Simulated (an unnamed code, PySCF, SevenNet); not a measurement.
## Lattice parameter a of diamond: levels of theory against measurement

Reference value: 3.553 Å (measured, static lattice: zero-point anharmonic expansion removed, our sources range from 3.543 to 3.555; as tabulated in Mejia-Rodriguez and Trickey (2018), arXiv:1807.09216).

| level (code) | value (Å) |
|---|---|
| SevenNet-l3i5 | 3.571 |
| LDA (unnamed code) | 3.532 |
| PBE (unnamed code) | 3.572 |
| r²SCAN (unnamed code) | … |
| Hartree–Fock (unnamed code) | 3.551 |
| MP2 (PySCF) | 3.534 ± 0.02 |
| CCSD (PySCF) | … |

Problem. Complete the blanks.

Solution. 
- r²SCAN (unnamed code), value (Å): 3.560
- CCSD (PySCF), value (Å): 3.539 ± 0.02

Errors against the reference: SevenNet-l3i5 +0.51 %, LDA -0.59 %, PBE +0.53 %, r²SCAN +0.20 %, Hartree–Fock -0.06 %, MP2 -0.53 %, CCSD -0.39 %.

Once the reference is moved by up to 0.28 % (a margin picked here for doubts on the reference and the settings) and values within 0.10 % count as equal, the nearest can be Hartree–Fock (-0.06 %), r²SCAN (+0.20 %) or CCSD (-0.39 %). By the same margin the farthest can be LDA (-0.59 %), MP2 (-0.53 %), PBE (+0.53 %) or SevenNet-l3i5 (+0.51 %). These lists leave out the bars of ± 0.02 Å on MP2 and CCSD, which are wider than the margin: the places of these two levels stay open. Within 2 %: SevenNet-l3i5, LDA, PBE, r²SCAN, Hartree–Fock, MP2, CCSD.

A ± on a computed value is a rough bar: the spread of its extrapolation, a floor set from checks against published values, or a statistical error. Cutoffs and k meshes differ between the levels. The unnamed code's density-functional and Hartree–Fock values are scalar-relativistic unless marked +SOC, with PAW data made under PBE.

Machine-learned potentials (SevenNet-l3i5) are trained on DFT data: a solid inside that data is no test of them.

Differences are worked out from the printed values.
